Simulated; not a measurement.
According to DFT-r²SCAN with PAW potentials, Nb$_{3}$Sn in the A15 (Cr3Si type) structure (Pm-3n) relaxes to a = 5.304 Å. Against the elements it lies at -0.23 eV/atom, with no fitted shifts.

Electronic character: metallic (no gap). Gap from r²SCAN with spin–orbit coupling: none (metallic).

An equation-of-state fit gives a bulk modulus of 1700 kbar. The relaxed-ion elastic constants in GPa are C11 = 255, C12 = 128, C44 = 28.6. The elastic constants imply a Debye temperature near 269 K. The highest mode at Γ lies at 205 cm^-1. Bader charges are Sn -0.99, Nb +0.33 e.

Measured, for comparison: a (Å) 5.289 [temperature not stated; as given in arXiv:2406.00817] against 5.304; B₀ (GPa) 165 [0 K or low temperature; 4 K; as given in Z. W. Lu, Barry M. Klein, Physical Review Letters (1997), arXiv:cond-mat/9704251] against 170; K_Hill (GPa) 160 [room temperature; 300 K; as given in Z. W. Lu, Barry M. Klein, Physical Review Letters (1997), arXiv:cond-mat/9704251] against 170. The calculation is for a static lattice.

The cell was relaxed with r²SCAN under the symmetry of its start. The run is not spin-polarised. As this level gives no gap, shear constants depend on the k-mesh and smearing (Fermi–Dirac, 0.1 eV here). As this level gives no gap, phonon frequencies hold no LO–TO term and depend on the k-mesh and smearing (Fermi–Dirac, 0.1 eV here). The references are the lowest solids computed at this level, not always the standard phases. Spin–orbit coupling is left out wherever it is not named.

Potentials: the later of the program's two PAW sets.
